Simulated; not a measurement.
We consider trigonal Te, described by r²SCAN+SOC (plane waves, PAW).

Settings: plane-wave cutoff 560 eV, 12×12×6 k mesh (along the axes of the cell as run), Fermi–Dirac smearing 0.01 eV, PAW data made under PBE.

Response to compression and expansion:

Shape and atoms are relaxed at each volume.

```tsv
V (Å³/atom)	P (GPa)	direct gap at Γ (eV)	smallest gap on the k mesh (eV)	c (Å)
35.051	0.62	1.598	0.200	5.952
35.781	0.29	1.599	0.267	5.942
36.511	0.00	1.608	0.334	5.933
37.242	-0.22	1.627	0.406	5.920
37.972	-0.40	1.652	0.478	5.907
```

The fundamental gap (0.33 eV at the equilibrium volume, with added k points) lies elsewhere than Γ–Γ.

Measured, for comparison: band gap 0.33 eV (temperature not stated, no zero-point or thermal correction, compiled measured gap; kind and temperature not stated; as tabulated in Kothakonda et al. (2022), arXiv:2208.02841).

Note: for a layered or molecular solid the relaxed cell lies over 5 % above the published volume, where the minimum can be shallow; the cell comes from a level without a dispersion term, which matters for the spacing of layers, chains or molecules; the bulk modulus comes from volumes at which shape and atoms were relaxed.
